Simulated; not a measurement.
C2H5FO2, closed shell: a trajectory.

in.yaml

```yaml
crystal:
  periodic: [false, false, false]
  atoms:
    - {symbol: H, position_ang: [-1.435483, -0.869082, -0.571386]}
    - {symbol: O, position_ang: [-0.694250, -1.001279, 0.057973]}
    - {symbol: C, position_ang: [0.082366, 0.067150, 0.023217]}
    - {symbol: C, position_ang: [1.249070, -0.021597, 0.944899]}
    - {symbol: O, position_ang: [-0.138844, 1.028076, -0.694712]}
    - {symbol: H, position_ang: [-1.442390, 0.741916, -1.503360]}
    - {symbol: F, position_ang: [-2.213580, 0.230257, -1.785220]}
    - {symbol: H, position_ang: [1.846544, 0.883076, 0.874914]}
    - {symbol: H, position_ang: [1.851454, -0.894452, 0.685924]}
    - {symbol: H, position_ang: [0.895112, -0.164265, 1.967652]}
basis:
  gaussian: {orbitals: def2-SVP}
hamiltonian: {xc: pbe0, dispersion: d4}
md: {n_steps: 30, timestep: 3, temperature: 200, ensemble: nvt_nose_hoover, seed: 548, initial_velocities: maxwell_boltzmann}
```

Run by:

```bash
dft run in.yaml --threads 4 --pin off --events-out ev --progress --plain --max-ram 9574MiB
```

The run's output:

```
Functional definition: PBE0
  name "PBE0"
  cite "Adamo & Barone, J. Chem. Phys. 110, 6158 (1999) doi:10.1063/1.478522"
  cite "Perdew, Burke & Ernzerhof, Phys. Rev. Lett. 77, 3865 (1996) doi:10.1103/PhysRevLett.77.3865"
  parent pbe
  parameter a = 0.25
  parameter kappa = 0.804
  parameter beta = 0.06672455060314922
  exchange = (1 - a)*pbe_x(kappa = kappa, mu = beta*pi^2/3) + a*exact_x
  correlation = pbe_c(beta = beta)
1028 factors; integrals over basis functions are off by at most 2.9e-4 eV
mean field evaluation 1: about -8945.3158 eV, gradient 5.8e1 eV
mean field evaluation 2: about -8943.0421 eV, gradient 6.9e1 eV
mean field evaluation 4: about -8951.2470 eV, gradient 2.5e0 eV
mean field evaluation 8: about -8951.2868 eV, gradient 5.1e-2 eV
mean field -8951.28680522 eV, -328.9537226918 hartree, gradient 2.4e-5 eV, S^2 0.000000; 0 other end points of the search recorded, 0 dependent functions left out
the calculation of the forces begins
reference -8951.28682656 eV, -328.9537234760 hartree; 21, 21 occupied and 74, 74 virtual orbitals, 1028 factors
md step     0: t =     0.00 fs  T =   200.0 K  F+E_penalty+E_count = -8951.40177091 eV  E_kin = 0.206816 eV  conserved = -8951.19495491 eV  (26 SCF iters)
md step     1: t =     3.00 fs  T =   149.5 K  F+E_penalty+E_count = -8951.20908285 eV  E_kin = 0.154599 eV  conserved = -8951.05449271 eV  (30 SCF iters, 5 dispersion substeps)
md step     2: t =     6.00 fs  T =    80.7 K  F+E_penalty+E_count = -8950.96523226 eV  E_kin = 0.083416 eV  conserved = -8950.88188126 eV  (30 SCF iters, 5 dispersion substeps)
md step     3: t =     9.00 fs  T =   192.4 K  F+E_penalty+E_count = -8951.19581716 eV  E_kin = 0.198949 eV  conserved = -8950.99714013 eV  (31 SCF iters, 5 dispersion substeps)
md step     4: t =    12.00 fs  T =   475.7 K  F+E_penalty+E_count = -8950.41337727 eV  E_kin = 0.491908 eV  conserved = -8949.92214105 eV  (31 SCF iters, 5 dispersion substeps)
md step     5: t =    15.00 fs  T =  1966.2 K  F+E_penalty+E_count = -8948.92198920 eV  E_kin = 2.033241 eV  conserved = -8946.88440684 eV  (34 SCF iters, 7 dispersion substeps)
md step     6: t =    18.00 fs  T =   368.0 K  F+E_penalty+E_count = -8947.30235174 eV  E_kin = 0.380495 eV  conserved = -8946.90122995 eV  (32 SCF iters, 13 dispersion substeps)
md step     7: t =    21.00 fs  T =   204.9 K  F+E_penalty+E_count = -8947.26798341 eV  E_kin = 0.211832 eV  conserved = -8947.03015897 eV  (31 SCF iters, 13 dispersion substeps)
md step     8: t =    24.00 fs  T =  1053.5 K  F+E_penalty+E_count = -8947.98754864 eV  E_kin = 1.089364 eV  conserved = -8946.85906382 eV  (31 SCF iters, 13 dispersion substeps)
md step     9: t =    27.00 fs  T =  3151.7 K  F+E_penalty+E_count = -8950.27262444 eV  E_kin = 3.259119 eV  conserved = -8946.90717570 eV  (35 SCF iters, 13 dispersion substeps)
WARN: at step 10 the energy moved -111677.0 meV off the work of the forces, which amounts to -43198.585 K. Such steps counted: 1; another is reported when that count doubles or it is the largest. The electronic state may have changed, which in a crystal more k-points or another scf.occupations.width can prevent. At a collision, shorten md.timestep. If it recurs at most steps, use a smearing in place of tetrahedra, or tighten scf.convergence.dr2_threshold (accuracy in a Gaussian basis)
md step    10: t =    30.00 fs  T = 578079.5 K  F+E_penalty+E_count = -8895.78632635 eV  E_kin = 597.780495 eV  conserved = -7561.22871331 eV  (60 SCF iters, 19 dispersion substeps)
md step    11: t =    33.00 fs  T = 667566.4 K  F+E_penalty+E_count = -8933.61791542 eV  E_kin = 690.317033 eV  conserved = -4815.39803772 eV  (63 SCF iters, 63 dispersion substeps)
md step    12: t =    36.00 fs  T = 81237.4 K  F+E_penalty+E_count = -8932.12286180 eV  E_kin = 84.005923 eV  conserved = -4815.34637186 eV  (52 SCF iters, 67 dispersion substeps)
md step    13: t =    39.00 fs  T = 20751.4 K  F+E_penalty+E_count = -8933.32262969 eV  E_kin = 21.458557 eV  conserved = -4815.60252854 eV  (55 SCF iters, 67 dispersion substeps)
md step    14: t =    42.00 fs  T = 50392.8 K  F+E_penalty+E_count = -8925.81989883 eV  E_kin = 52.110211 eV  conserved = -4729.22655605 eV  (243 SCF iters, 67 dispersion substeps)
md step    15: t =    45.00 fs  T = 109973.4 K  F+E_penalty+E_count = -8926.83679402 eV  E_kin = 113.721243 eV  conserved = -4535.70952631 eV  (119 SCF iters, 67 dispersion substeps)
md step    16: t =    48.00 fs  T = 27650.6 K  F+E_penalty+E_count = -8926.74177513 eV  E_kin = 28.592930 eV  conserved = -4535.77308224 eV  (110 SCF iters, 67 dispersion substeps)
md step    17: t =    51.00 fs  T =  9268.2 K  F+E_penalty+E_count = -8926.85065639 eV  E_kin = 9.584101 eV  conserved = -4535.75119287 eV  (79 SCF iters, 67 dispersion substeps)
md step    18: t =    54.00 fs  T =  3889.2 K  F+E_penalty+E_count = -8927.03437031 eV  E_kin = 4.021721 eV  conserved = -4535.72877631 eV  (87 SCF iters, 67 dispersion substeps)
md step    19: t =    57.00 fs  T =  1971.7 K  F+E_penalty+E_count = -8927.16359735 eV  E_kin = 2.038926 eV  conserved = -4535.59910586 eV  (95 SCF iters, 67 dispersion substeps)
md step    20: t =    60.00 fs  T =  1228.5 K  F+E_penalty+E_count = -8927.54795912 eV  E_kin = 1.270346 eV  conserved = -4535.65402797 eV  (93 SCF iters, 67 dispersion substeps)
md step    21: t =    63.00 fs  T =   953.6 K  F+E_penalty+E_count = -8927.70665219 eV  E_kin = 0.986129 eV  conserved = -4535.41106676 eV  (97 SCF iters, 67 dispersion substeps)
md step    22: t =    66.00 fs  T =   912.4 K  F+E_penalty+E_count = -8928.44801791 eV  E_kin = 0.943541 eV  conserved = -4535.64956930 eV  (95 SCF iters, 67 dispersion substeps)
md step    23: t =    69.00 fs  T =   958.1 K  F+E_penalty+E_count = -8929.07306507 eV  E_kin = 0.990754 eV  conserved = -4535.71566553 eV  (89 SCF iters, 67 dispersion substeps)
md step    24: t =    72.00 fs  T =  1054.9 K  F+E_penalty+E_count = -8929.68046507 eV  E_kin = 1.090842 eV  conserved = -4535.70284105 eV  (81 SCF iters, 67 dispersion substeps)
md step    25: t =    75.00 fs  T =  1084.5 K  F+E_penalty+E_count = -8930.29177594 eV  E_kin = 1.121414 eV  conserved = -4535.75956325 eV  (89 SCF iters, 67 dispersion substeps)
md step    26: t =    78.00 fs  T =   868.2 K  F+E_penalty+E_count = -8930.48409845 eV  E_kin = 0.897746 eV  conserved = -4535.72335068 eV  (107 SCF iters, 67 dispersion substeps)
md step    27: t =    81.00 fs  T =   508.0 K  F+E_penalty+E_count = -8930.19308710 eV  E_kin = 0.525277 eV  conserved = -4535.50366873 eV  (101 SCF iters, 67 dispersion substeps)
md step    28: t =    84.00 fs  T =   373.2 K  F+E_penalty+E_count = -8930.18741732 eV  E_kin = 0.385931 eV  conserved = -4535.45066279 eV  (193 SCF iters, 67 dispersion substeps)
md step    29: t =    87.00 fs  T =   299.9 K  F+E_penalty+E_count = -8929.76902445 eV  E_kin = 0.310115 eV  conserved = -4534.97081110 eV  (99 SCF iters, 67 dispersion substeps)
md step    30: t =    90.00 fs  T =   589.2 K  F+E_penalty+E_count = -8930.54030960 eV  E_kin = 0.609319 eV  conserved = -4535.26186769 eV  (244 SCF iters, 67 dispersion substeps)
Total energy: -8930.54037255 eV, -328.1913053536 hartree
Atom 0 at    -0.919106    -1.110507    -0.773227 Å, force     0.709888     0.456232     2.986204 eV/Å
Atom 1 at    -0.631081    -0.845660     0.227552 Å, force    -1.806407    -3.676548    -4.018473 eV/Å
Atom 2 at    -0.371765     0.371232     0.173467 Å, force     1.045926     2.398537     2.213627 eV/Å
Atom 3 at    -0.276070     1.327068     1.189904 Å, force     0.162691     0.493213    -0.278841 eV/Å
Atom 4 at    -0.001296     1.150823    -0.727049 Å, force    -0.291115     0.357083    -0.767066 eV/Å
Atom 5 at    -1.494094     0.841882    -1.780587 Å, force    -1.532701    -1.146099    -0.005478 eV/Å
Atom 6 at    -2.238766     0.207536    -1.748323 Å, force     1.718675     1.125555    -0.130443 eV/Å
Atom 7 at     6.116507     9.371494    -0.829715 Å, force    -0.008001    -0.010793     0.001784 eV/Å
Atom 8 at    22.664059   -25.178598    -7.071260 Å, force    -0.001150     0.000869     0.000485 eV/Å
Atom 9 at    -3.778870    -7.910676     4.325066 Å, force     0.002195     0.001951    -0.001800 eV/Å
Dipole moment:    -0.559218     0.225403    -0.204114 e Å

[the SCF lines of later steps are left out]
```

The lines “mean field evaluation” count trial sets of orbitals through the whole run, from several starts and some on an approximate energy, so they need not fall steadily or lie above the final value.

Hardware: 4 CPU threads of an Arm Neoverse V1, shared host. Wall time about 47 s.


The run ended normally. The timestep is far too long for bond vibrations, so the integration is inaccurate or blows up, and the trajectory means little.